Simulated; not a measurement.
In PBE in a plane-wave PAW code, HfO2 in the monoclinic phase (P2_1/c; Hf on 4e, O on 4e, O on 4e) relaxes to a = 5.162 Å, b = 5.212 Å, c = 5.353 Å, β = 99.7°. Its formation energy from the elements is -3.44 eV/atom, with no fitted shifts.

It is gapped at this level: 4.04 eV (indirect).

Measured, for comparison: gap (eV) 5.70 [temperature not stated; as given in Kamal Choudhary, Qin Zhang, Andrew C.E. Reid et al., Scientific Data (2018), arXiv:1804.01032] against 4.04 (no spin–orbit coupling). The calculation is for a static lattice.

The cell was relaxed with PBE under the symmetry of its start. The run is not spin-polarised. The references are the lowest solids computed at this level, not always the standard phases (solids in place of the gases). Scalar-relativistic: spin–orbit coupling is off unless named, which matters more the heavier the elements.

Potentials: the earlier of the program's two PAW sets.
